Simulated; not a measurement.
Rock-salt BaS, treated with LC-ωPBE (plane waves, PAW).

Run with plane-wave cutoff 460 eV, 8×8×8 k mesh, Fermi–Dirac smearing 0.01 eV, scalar-relativistic PAW data made under PBE.

Computed points:

| V (Å³/atom) | E − E_lowest (meV/atom) |
|---|---|
| 31.019 | 13.02 |
| 31.890 | 2.67 |
| 32.651 | 0.00 |
| 33.468 | 2.88 |
| 34.284 | 10.95 |

Q: Fit the third-order Birch–Murnaghan equation and give B0 and B′.

A: V0 = 32.647 Å³/atom, B0 = 46.8 GPa, B′ = 4.5 (fit to the energies at full precision).

Measured, for comparison: equilibrium volume per atom 32.60 Å³/atom (room temperature, not corrected to a static lattice; as tabulated in Lucero et al. (2012), arXiv:1111.4515). The computed equilibrium volume lies slightly above the measured one.

Spin–orbit coupling is not included.

Computed values are for the static lattice.

The program is an electronic-structure code.
